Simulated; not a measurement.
Rock-salt CaTe was calculated with r²SCANh (PAW).

Run with plane-wave cutoff 520 eV, 8×8×8 k mesh, Fermi–Dirac smearing 0.01 eV, scalar-relativistic PAW data made under PBE.

Energies at three volumes about the minimum:

| V (Å³/atom) | E − E_lowest (meV/atom) |
|---|---|
| 31.298 | 5.39 |
| 32.422 | 0.00 |
| 33.233 | 2.34 |

**Question.** Fit a parabola by hand: where is the minimum, what lattice constant follows, and what is the bulk modulus?

**Answer.** Slopes: (0.00 − 5.39)/(32.422 − 31.298) = -4.795 and (2.34 − 0.00)/(33.233 − 32.422) = 2.885 meV/Å³. Curvature E″ = 2 × (2.885 − (-4.795))/(33.233 − 31.298) = 7.938 meV/Å⁶. From the middle of the first interval, the slope vanishes at V0 = 31.8600 − (-4.795)/7.938 = 32.464 Å³/atom. B = V0 E″ = 32.464 × 7.938 meV/Å³ × 0.1602 GPa per meV/Å³ = 41.3 GPa. With 8 atoms in the cube, a = (8 × 32.464)^(1/3) = 6.380 Å. The full Birch–Murnaghan fit to all volumes gives V0 = 32.441 Å³/atom and B0 = 40.4 GPa.

Measured, for comparison: bulk modulus 41.8 GPa (temperature not stated, no zero-point or thermal correction; as tabulated in Roshan et al. (2021), arXiv:2110.13857); lattice constant a 6.348 Å (room temperature, no zero-point or thermal correction; as tabulated in Lucero et al. (2012), arXiv:1111.4515). Computed (rounded) less measured: bulk modulus -3 %.
